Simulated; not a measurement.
According to PBE in a plane-wave PAW code, Pb in the fcc (Cu type) structure (Fm-3m) relaxes to a = 5.041 Å. Pb has 12 nearest neighbours from 3.56 Å (cuboctahedral).

Electronic character: metallic (no gap).

The bulk modulus is 39.6 GPa. The relaxed-ion elastic constants in GPa are C11 = 47.2, C12 = 35.5, C44 = 16.3. The elastic constants imply a Debye temperature near 106 K.

Measured, for comparison: a (Å) 4.902 [static lattice; 0 K; as given in Gábor I. Csonka, John P. Perdew, Adrienn Ruzsinszky et al., Physical Review B (2009), arXiv:0903.4037] against 5.041; B₀ (GPa) 47.0 [static lattice; 0 K; as given in H. Levämäki, M. P. J. Punkkinen, K. Kokko et al., Physical Review B (2014), arXiv:1402.3671] against 39.6; C11 (GPa) 50.0 [temperature not stated; as given in Tobias Brink, Lena Langenohl, Hanna Bishara et al., Physical review. B. (2023), arXiv:2211.14170] against 47.2. The calculation is for a static lattice.

The cell was relaxed with PBE under the symmetry of its start. As this level gives no gap, shear constants depend on the k-mesh and smearing (Fermi–Dirac, 0.1 eV here). Spin–orbit coupling is left out wherever it is not named.

Potentials: the earlier of the program's two PAW sets.
